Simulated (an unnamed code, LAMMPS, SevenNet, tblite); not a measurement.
# How well does each level of theory give the bulk modulus of wurtzite CdSe?

Reference value: 53.4 GPa (measured, temperature not stated, not corrected to a static lattice; as tabulated in Grünwald et al. (2012), arXiv:1201.2992).

```csv
level (code),value (GPa),cell (Å³/atom),difference (%)
"ionic model grunwald2012 (rigid ions, LAMMPS)",44.9,28.86,-15.9
Stillinger–Weber CdTeZnSeHgS0.sw (LAMMPS),53.5,27.68,+0.2
GFN1-xTB (tblite),38.4,29.72,-28
SevenNet-0 (SevenNet),44.3,29.97,-17.0
SevenNet-l3i5 (SevenNet),44.7,29.97,-16.3
LDA (unnamed code),57.7,27.11,+8.1
PBE (unnamed code),44.6,29.76,-16.5
PBEsol (unnamed code),51.8,28.13,-3.0
r²SCAN (unnamed code),51.4,28.87,-3.7
```

Leaving aside ionic model grunwald2012, Stillinger–Weber CdTeZnSeHgS0.sw, which can be fitted to such values or carry a doubt: The reference's temperature isn't stated, so close values are not ranked against it. Off by more than 20 % (a bound picked here): GFN1-xTB (-28 %).

The reference has no zero-point or thermal correction, while the calculations are for a static lattice, so the differences are not the levels' errors alone. A static lattice is as a rule stiffer than a warm one, by over a tenth in soft solids.  Stillinger–Weber CdTeZnSeHgS0.sw: the potential file covers more elements than this solid holds. GFN1-xTB: the method was fitted mainly to molecules. GFN1-xTB: the run uses a supercell at the zone centre in place of a k mesh. Each level is taken at its own relaxed cell. Cutoffs differ between the levels. The unnamed code's density-functional and Hartree–Fock values are scalar-relativistic unless marked +SOC, with PAW data made under PBE.

Empirical potentials (Stillinger–Weber CdTeZnSeHgS0.sw, ionic model grunwald2012) are fitted to chosen data, which need not cover the solid at hand: agreement can be built in, and what lay outside the fit can be far off. Machine-learned potentials (SevenNet-0, SevenNet-l3i5) are trained on DFT data, which may include these solids.

Differences are worked out from the printed values.

The unnamed code is a first-principles code.
